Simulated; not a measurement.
# Al2H2 (singlet): inputs that go wrong at twist about Al1–Al2 = 17.3°

3 inputs are run for Al2H2 (singlet) as typed; the log has to tell whether the result can be used and what must change.

Method: the settings change from run to run; program: unnamed code, Gaussian basis.

17 further runs of the same task are left out: 1 for a mislabelled method, 14 that didn't finish, 2 set aside as unsound or not needed.

### Step 1. The geometry

The geometry derives from a PBE0/def2-TZVP stationary point (not a proven minimum). One half is turned about the bond named; the halves are rigid.

4 atoms, charge 0, spin multiplicity 1.

Atoms are counted from 1 here; the program's logs count them from 0.

Bond lengths: Al1–Al2 2.635 Å, Al1–H3 1.622 Å, Al2–H4 1.622 Å. Angles: Al2–Al1–H3 120.2°, Al1–Al2–H4 120.2°.

As a file:

```tsv
atom	x (Å)	y (Å)	z (Å)
Al1	0.0075	-0.1546	1.3083
Al2	0.0075	0.1524	-1.3085
H3	0.0075	1.1428	2.2824
H4	-0.4094	-1.0820	-2.2753
```

### Step 2. Attempt 1

in.yaml reads:

```yaml
crystal:
  periodic: [false, false, false]
  atoms:
    - {symbol: Al, position_ang: [0.307507, 0.202370, -1.258522]}
    - {symbol: Al, position_ang: [0.007507, 0.152370, -1.308522]}
    - {symbol: H, position_ang: [0.007507, 1.142764, 2.282383]}
    - {symbol: H, position_ang: [-0.409434, -1.082036, -2.275258]}
basis:
  gaussian: {orbitals: STO-3G}
magnetization: {spin_polarized: false}
correlation: {method: ccsdt_q, electrons: outside_noble_gas}
```

Started as:

```console
$ dft run in.yaml --threads 1 --pin off --events-out ev --progress --plain --max-ram 2393MiB
```

What it wrote (excerpt; [...] marks lines left out):

```text
Functional definition: HF
  name "HF"
  cite "Fock, Z. Phys. 61, 126 (1930) doi:10.1007/BF01340294"
  parent pbe
[...]
339 factors; integrals over basis functions are off by at most 3.5e-8 eV
[...]
a density is far from that of the atoms, so the factors are made again for it
355 factors; integrals over basis functions are off by at most 3.5e-8 eV
[...]
mean field -11254.11630298 eV, -413.5811458203 hartree, gradient 1.9e-6 eV, S^2 0.000000; 3 other end points of the search recorded, 0 dependent functions left out; unrestricted orbitals would lower it
determinant -11254.11630298 eV, -413.5811458203 hartree, with singles and doubles -11258.97278024 eV, -413.7596180681 hartree
determinant -11253.71373894 eV, -413.5663518649 hartree, with singles and doubles -11258.79394889 eV, -413.7530461370 hartree
determinant -11254.11630298 eV, -413.5811458203 hartree, with singles and doubles -11259.95023847 eV, -413.7955389955 hartree
determinant -11253.71373894 eV, -413.5663518649 hartree, with singles and doubles -11259.89473533 eV, -413.7934992928 hartree
[...]
unrestricted determinant -11261.05542936 eV, -413.8361540113 hartree, S^2 1.0759
10 core orbitals not correlated, not the lowest: weight in the atoms' cores, before any rotation towards them, 0.132 or more for the frozen orbitals, at most 0.042 for the correlated occupied ones
reference -11254.11630298 eV, -413.5811458203 hartree; 4, 4 occupied and 6, 6 virtual orbitals, 355 factors
second order -4.65160799 eV of doubles, -0.00000000 eV of singles
cycle   1  -2.42834005 eV  change    -1.1e0 eV  update   1.5e-1
[...]
cycle  20  -5.87732873 eV  change   -2.0e-8 eV  update   4.7e-8
perturbative correction 0.00344924 eV, 0.0001267573 hartree
WARN: these amplitudes may be one of several solutions (largest doubles amplitude 0.83, level shift 14.28 eV)
WARN: the method's energy lies above the unrestricted determinant's, so it is not that of the lowest state
Total energy: -11259.99018247 eV, -413.7970069102 hartree
```

It took 0.96 s on 1 thread of Intel Xeon Platinum 8488C, shared host.

What is wrong: The run converged, which proves nothing about the input. One atom lies on top of another. The shortest distance is 0.31 Å, against 1.62 Å in the geometry of step 1. Its energy belongs to another geometry. Cure: restore its position.

### Step 3. Attempt 2

in.yaml reads:

```yaml
crystal:
  periodic: [false, false, false]
  atoms:
    - {symbol: Al, position_ang: [0.007507, -0.154638, 1.308256]}
    - {symbol: Al, position_ang: [0.007507, 0.152370, -1.308522]}
    - {symbol: H, position_ang: [0.007507, 1.142764, 2.282383]}
    - {symbol: H, position_ang: [-0.409434, -1.082036, -2.275258]}
basis:
  gaussian: {orbitals: 6-31G}
magnetization: {spin_polarized: false}
correlation: {method: dmrg, electrons: outside_noble_gas}
scf: {lower_state_search: off}
output: {forces: true}
```

The command is unchanged.

What it wrote:

```text
Error: YAML parse error: error: line 11 column 23: unknown variant `dmrg`, expected one of mp2, rpa, ccsd, ccsd_t, bccd, bccd_t, ccsdt, ccsdt_q, ccsdt_q_b, ccsdtq, fci, sc_nevpt2, fic_nevpt4_sd, fic_mrcisd_q, fic_mrcisd_q_relaxed
  --> <input>:11:23
   |
 9 |   gaussian: {orbitals: 6-31G}
10 | magnetization: {spin_polarized: false}
11 | correlation: {method: dmrg, electrons: outside_noble_gas}
   |                       ^ unknown variant `dmrg`, expected one of mp2, rpa, ccsd, ccsd_t, bccd, bccd_t, ccsdt, ccsdt_q, ccsdt_q_b, ccsdtq, fci, sc_nevpt2, fic_nevpt4_sd, fic_mrcisd_q, fic_mrcisd_q_relaxed
12 | scf: {lower_state_search: off}
13 | output: {forces: true}
   |
```

It took 0.03 s on 1 thread of Intel Xeon Platinum 8488C, shared host.

**Diagnosis.** The run was refused. The method's name isn't one that the program knows. Cure: name one from the list in the message.

### Step 4. Attempt 3

in.yaml reads:

```yaml
crystal:
  periodic: [false, false, false]
  atoms:
    - {symbol: Al, position_ang: [0.007507, -0.154638, 1.308256]}
    - {symbol: Al, position_ang: [0.007507, 0.152370, -1.308522]}
    - {symbol: H, position_ang: [0.007507, 1.142764, 2.282383]}
    - {symbol: H, position_ang: [-0.409434, -1.082036, -2.275258]}
basis:
  gaussian: {orbitals: STO-3G}
correlation: {active_space: {window: {electrons: 40, orbitals: 30}}}
accuracy: high
scf: {lower_state_search: light}
```

The command is unchanged.

What it wrote:

```text
Functional definition: HF
  name "HF"
  cite "Fock, Z. Phys. 61, 126 (1930) doi:10.1007/BF01340294"
  parent pbe
  exchange = exact_x
  correlation = 0
331 factors; integrals over basis functions are off by at most 9.5e-9 eV
mean field evaluation 1: about -13033.3827 eV, gradient 1.4e1 eV
mean field evaluation 2: about -13033.4040 eV, gradient 1.4e1 eV
mean field evaluation 4: about -13034.7105 eV, gradient 6.3e-1 eV
mean field evaluation 8: about -13034.7115 eV, gradient 5.1e-6 eV
mean field -13034.71146229 eV, -479.0168109946 hartree, gradient 1.3e-8 eV, S^2 0.000000; 0 other end points of the search recorded, 0 dependent functions left out
reference -13034.71146229 eV, -479.0168109946 hartree; 14, 14 occupied and 6, 6 virtual orbitals, 331 factors
Error: 40 electrons in 30 orbitals form no window around the highest filled level of the reference
```

Wall time 0.18 s (1 thread of Intel Xeon Platinum 8488C, shared host).

**Diagnosis.** The run stopped with an error. The active window can't be built from these electrons and orbitals. Cure: choose counts that fit the spin, the electrons and the basis.

### Step 5. Summary

```tsv
attempt	level	ended	cause	time
1	CCSDT(Q) on RHF/STO-3G	converged	one atom lies on top of another	0.96 s
2	'dmrg'/6-31G	refused	the method's name isn't one that the program knows	0.03 s
3	CASSCF(40,30)/STO-3G	stopped by an error	the active window can't be built from these electrons and orbitals	0.18 s
```

1 converged, 1 refused, 1 stopped by an error. The input that converges on a wrong geometry or spin is the dangerous one: no error points at it, so geometry and ⟨S²⟩ have to be checked.
